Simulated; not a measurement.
We consider rock-salt ScN, described by PBE0 (plane waves, PAW).

Numerical settings: plane-wave cutoff 460 eV, 10×10×10 k mesh, Fermi–Dirac smearing 0.01 eV, scalar-relativistic PAW data made under PBE.

Response to compression and expansion:

| V (Å³/atom) | P (GPa) | direct gap at Γ (eV) | smallest gap on the k mesh (eV) |
|---|---|---|---|
| 10.741 | 12.33 | 4.534 | 1.437 |
| 11.024 | 5.75 | 4.495 | 1.497 |
| 11.188 | 2.30 | 4.472 | 1.529 |
| 11.589 | -5.14 | 4.414 | 1.600 |
| 11.872 | -9.64 | 4.371 | 1.643 |

The fundamental gap (1.55 eV at the equilibrium volume, on the SCF mesh) lies elsewhere than Γ–Γ.

Measured, for comparison: band gap 0.9 ± 0.1 eV (temperature not stated, not corrected to a static lattice, indirect Γ-X, our sources range from 0.90 to 1.30; as tabulated in Qteish et al. (2006), arXiv:cond-mat/0611435).
